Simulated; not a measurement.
AlCo (CsCl type, Pm-3m), DFT-PBEsol with PAW potentials, all energies at zero smearing, with the estimated change up to a 700 eV cutoff added, with one set of potentials and settings (totals compare only within such a set). Cell of 2 atoms (1 Co, 1 Al): -5618.783 eV.

```json
[
 {"element": "Co", "reference phase": "P6_3/mmc, 2 atoms in the cell, spin-polarised", "E (eV/atom)": "-5093.0002"},
 {"element": "Al", "reference phase": "Fm-3m, 1 atoms in the cell", "E (eV/atom)": "-524.5512"}
]
```

Formation energy per atom, worked out: (-5618.783 − 1×(-5093.0002) − 1×(-524.5512))/2 = -0.616 eV/atom (-59 kJ per mol of atoms), at 0 K, without zero-point energy or fitted corrections.

Measured, for comparison: ΔH_f (eV/atom) -0.54 [room temperature; 298 K; as given in Amanda Wang, Ryan Kingsbury, Matthew McDermott et al., Scientific Reports (2021), doi:10.1038/s41598-021-94550-5] against -0.62. The calculation is for a static lattice.

The cell was relaxed with PBEsol under the symmetry of its start; of distortions, only those at the zone centre were tested. The workflow began spin-polarised and lost its moments. The references are the lowest solids computed at this level, not always the standard phases.

Potentials: the earlier of the program's two PAW sets. The files were generated under PBE; for other functionals the program regenerates the frozen cores, and for LDA and PBEsol the local potential too.
